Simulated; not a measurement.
TiPbO3 in space group P4mm (No. 99; Ti on 1b, Pb on 1a, O on 1b, O on 2c), r²SCAN (plane waves, PAW), all energies at zero smearing, with the estimated change up to a 700 eV cutoff added, with one set of potentials and settings (totals compare only within such a set). Cell of 5 atoms (1 Ti, 1 Pb, 3 O): -16135.926 eV.

```tsv
element	reference phase	E (eV/atom)
Ti	P6/mmm, 3 atoms in the cell	-2504.3896
Pb	Fm-3m, 1 atoms in the cell	-11920.8594
O	C2/m, 4 atoms in the cell, spin-polarised	-566.0281
```

Formation energy per atom, worked out: (-16135.926 − 1×(-2504.3896) − 1×(-11920.8594) − 3×(-566.0281))/5 = -2.518 eV/atom (-243 kJ per mol of atoms), at 0 K, without zero-point energy or fitted corrections.

Measured, for comparison: ΔH_f (eV/atom) -2.48 [room temperature; 298 K; as given in arXiv:1811.08952] against -2.52. The calculation is for a static lattice.

Its axis ratio c/a = 1.17 departs by over 6 % from that of the usual cell of this phase: another minimum, or an error of the functional. The r²SCAN relaxation kept the symmetry of its start; phonons on a q-mesh show no instability. The run is not spin-polarised. The references are the lowest solids computed at this level, not always the standard phases (solids in place of the gases). Scalar-relativistic: spin–orbit coupling is off unless named, which matters more the heavier the elements.

Potentials: the later of the program's two PAW sets.
